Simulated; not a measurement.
# CH₂+ (doublet): inputs that go wrong at distance C1–H2 = 1.182 Å

3 inputs are run for CH₂+ (doublet) as typed; the log has to tell whether the result can be used and what must change.

The runs use an electronic-structure code, Gaussian basis; the settings change from run to run.

19 further runs of the same task are left out: 14 that didn't finish, 5 set aside as unsound or not needed.

### 1 The geometry

The geometry derives from a PBE0/def2-TZVP stationary point (not a proven minimum). One bond is set to the value named and the two fragments are kept rigid.

3 atoms, charge 1, spin multiplicity 2.

Atoms are counted from 1 here; the program's logs count them from 0.

Bond lengths: C1–H2 1.182 Å, C1–H3 1.094 Å. Angles: H2–C1–H3 180.0°.

### 2 Try 1

File in.yaml:

```yaml
crystal:
  periodic: [false, false, false]
  atoms:
    - {symbol: C, position_ang: [0.000000, 0.000000, 0.029488]}
    - {symbol: H, position_ang: [0.000000, 0.000000, -1.152512]}
    - {symbol: H, position_ang: [0.000000, 0.000000, 1.123025]}
basis:
  gaussian: {orbitals: def2-SVP, fitting: {mean_field: def2-universal-jkfit}}
total_charge: 1
magnetization: {spin_polarized: false, initial_magnetization: 1}
correlation: {method: sc_nevpt2, electrons: all, active_space: {window: {electrons: 3, orbitals: 3}, states: [{multiplicity: 2, irrep: 12, weights: [1]}]}}
```

On the command line:

```bash
> dft run in.yaml --threads 1 --pin off --events-out ev --progress --plain --max-ram 2393MiB
```

What it wrote:

```text
Functional definition: HF
  name "HF"
  cite "Fock, Z. Phys. 61, 126 (1930) doi:10.1007/BF01340294"
  parent pbe
  exchange = exact_x
  correlation = 0
111 factors; integrals over basis functions are off by at most 3.2e-1 eV
mean field evaluation 1: about -1047.8844 eV, gradient 8.5e0 eV
mean field evaluation 2: about -1048.1452 eV, gradient 1.8e0 eV
mean field evaluation 4: about -1048.1622 eV, gradient 2.5e-1 eV
mean field evaluation 8: about -1047.3854 eV, gradient 8.9e0 eV
mean field -1048.16250216 eV, -38.5192614845 hartree, gradient 9.6e-7 eV, S^2 0.750000; 2 other end points of the search recorded, 0 dependent functions left out
reference -1048.16250216 eV, -38.5192614845 hartree; 4, 3 occupied and 20, 21 virtual orbitals, 111 factors
Error: the irrep 12 is not accepted for these orbitals, which take A1, B1, B2, A2, or 1 to 4
```

It took 0.09 s on 1 thread of Intel Xeon at 2.60GHz, shared host.

Diagnosis: The run stopped with an error. The symmetry label isn't in the molecule's group. Fix: name an irrep that the log lists.

### 3 Try 2

File in.yaml:

```yaml
crystal:
  periodic: [false, false, false]
  atoms:
    - {symbol: C, position_ang: [0.000000, 0.000000, 0.029488]}
    - {symbol: H, position_ang: [0.000000, 0.000000, -1.152512]}
    - {symbol: H, position_ang: [0.000000, 0.000000, 1.123025]}
basis:
  gaussian: {orbitals: def2-SVPD}
total_charge: 1
magnetization: {spin_polarized: false, initial_magnetization: 2}
correlation: {active_space: {window: {electrons: 1, orbitals: 7}}}
output: {forces: true}
```

Same command.

What it wrote:

```text
Error: a molecule whose nuclei and cores have a total charge of 8 cannot have a net charge of 1 together with 2 unpaired electrons
```

Run time: 0.03 s. Hardware: 1 thread of Intel Xeon at 2.60GHz, shared host.

**Diagnosis.** The run was refused. The number of unpaired electrons doesn't fit the electron count. Fix: make charge and initial_magnetization agree.

### 4 Try 3

File in.yaml:

```yaml
crystal:
  periodic: [false, false, false]
  atoms:
    - {symbol: C, position_ang: [0.000000, 0.000000, 0.029488]}
    - {symbol: H, position_ang: [0.000000, 0.000000, -1.152512]}
    - {symbol: H, position_ang: [0.000000, 0.000000, 1.123025]}
basis:
  gaussian: {orbitals: aug-cc-pVDZ}
total_charge: 1
magnetization: {spin_polarized: false, initial_magnetization: 1}
hamiltonian: {xc: r2scan}
correlation: {active_space: {window: {electrons: 3, orbitals: 3}}}
accuracy: high
```

Launched as before.

What it wrote:

```text
Error: invalid value for `correlation.active_space`: it starts from restricted Hartree–Fock orbitals; set hamiltonian.xc: hf without magnetization.spin_polarized
```

Run time: 0.03 s. Hardware: 1 thread of Intel Xeon at 2.60GHz, shared host.

**Diagnosis.** The run was refused. An active space is asked on a functional's orbitals. To mend it, start from Hartree-Fock.

### 5 Summary

```tsv
try	level	ended	cause	time
1	NEVPT2(3,3)/def2-SVP	stopped by an error	the symmetry label isn't in the molecule's group	0.09 s
2	CASSCF(1,7)/def2-SVPD	refused	the number of unpaired electrons doesn't fit the electron count	0.03 s
3	CASSCF(3,3)/aug-cc-pVDZ	refused	an active space is asked on a functional's orbitals	0.03 s
```

1 stopped by an error, 2 refused.
